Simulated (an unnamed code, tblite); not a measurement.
Zinc-blende HgSe, bulk modulus B0

Reference value: 50 GPa (measured, temperature not stated, no zero-point or thermal correction, our sources range from 48.5 to 51.6; as tabulated in Toher et al. (2017), arXiv:1611.05714).

Problem. What do IPEA1-xTB, LDA, PBE, B3LYP (VWN-RPA form), Hartree–Fock give, and how far is each from the reference?

Solution. 
```tsv
level (code)	value (GPa)	cell (Å³/atom)	difference (%)
IPEA1-xTB (tblite)	49.8	27.72	-0.4
LDA (unnamed code)	57.9	27.86	+15.8
PBE (unnamed code)	42.6	30.66	-14.8
B3LYP (VWN-RPA form) (unnamed code)	42.5	31.34	-15.0
Hartree–Fock (unnamed code)	49.7	31.42	-0.6
```

Leaving aside IPEA1-xTB (doubt noted below): The reference's temperature isn't stated, so close values are not ranked against it.

The reference isn't brought to a static lattice, while the calculations are for one, so the differences are not the levels' errors alone. A static lattice is as a rule stiffer than a warm one, by over a tenth in soft solids.  Density-functional levels without +SOC have no spin–orbit coupling. IPEA1-xTB: this parameter set was refitted to ionisation energies, not structures. IPEA1-xTB: the run uses a supercell at the zone centre in place of a k mesh. B3LYP (VWN-RPA form), Hartree–Fock: the cell is over a tenth larger than the published one, in the same zinc-blende structure, so a bulk modulus close to the reference doesn't show that the level describes the bonding well. Each level is taken at its own relaxed cell. Cutoffs and k meshes differ between the levels. The unnamed code's density-functional and Hartree–Fock values are scalar-relativistic unless marked +SOC, with PAW data made under PBE.

Differences are worked out from the printed values.

The unnamed code is a first-principles code.
